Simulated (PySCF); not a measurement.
# COF2 (carbonyl fluoride) at M06-2X/def2-SVP

We compute the charge distribution of COF2 (carbonyl fluoride). The job is set up through a Python script.

The results are computed with PySCF 2.14.0.

4 further runs of the same task are left out: 4 set aside as unsound or not needed.

### Step 1. The structure to begin with

COF2: 4 atoms, total charge 0, spin state singlet. As SMILES, `O=C(F)F`. Geometry: relaxed at PBE0-D4/def2-TZVP.

Bond lengths: O1–C2 1.169 Å, C2–F3 1.309 Å, C2–F4 1.309 Å. Angles: O1–C2–F3 126.1°, O1–C2–F4 126.1°, F3–C2–F4 107.8°.

### Step 2. The charge distribution at M06-2X/def2-SVP

Input file run.py:

```python
# O=C(F)F
import numpy
from pyscf import gto, scf, dft, lo

molecule = gto.M(
    atom=[
    ('O', (-1.242660, -0.157400, 0.153910)),
    ('C', (-0.091830, -0.011630, 0.011370)),
    ('F', (0.845490, -0.826670, 0.424670)),
    ('F', (0.488990, 0.995700, -0.589960)),
],
    verbose=3,
    charge=0,
    basis='def2-svp',
    max_memory=1860,
)

mf = dft.RKS(molecule)
mf.xc = 'm06-2x'
mf.conv_tol = 1e-10
mf.grids.level = 2
mf.kernel()
if not mf.converged:
    mf = mf.newton().run(mf.mo_coeff, mf.mo_occ)

etot = mf.e_tot
print('Final energy', etot)
mf.analyze()
quad = mf.quad_moment()
occ = mf.mo_coeff[:, mf.mo_occ > 0]
iaos = lo.vec_lowdin(lo.iao.iao(molecule, occ), mf.get_ovlp())
c = iaos.T @ mf.get_ovlp() @ occ
pop_iao, q_iao = scf.hf.mulliken_pop(lo.iao.reference_mol(molecule), (c * mf.mo_occ[mf.mo_occ > 0]) @ c.T, numpy.eye(c.shape[0]), verbose=0)
print('IAO charges', numpy.round(q_iao, 4))
```

On the command line:

```console
$ OMP_NUM_THREADS=1 python run.py
```

**Question.** What will come out? Wanted: total energy; dipole moment; HOMO energy; LUMO energy; HOMO–LUMO gap.

**Answer.** As computed:

Level: M06-2X/def2-SVP.

| quantity | value |
| --- | --- |
| total energy | -312.67140 Eh |
| dipole moment | 1.03 D |
| HOMO energy | -12.08 eV |
| LUMO energy | 0.97 eV |
| HOMO–LUMO gap | 13.05 eV |

Mulliken charges run from -0.17 on O1 to +0.49 on C2. The measured dipole moment is 0.95 D (NIST CCCBDB); the computed value is 0.08 D (8 %) too high.

**Sources of the measured values.**

From NIST CCCBDB, for the gas: dipole moment 0.95 D.

Run time: the PySCF run behind this (4 atoms in its input) took 4.2 s of wall time on one thread of Arm Neoverse V1. The host was shared with other jobs.
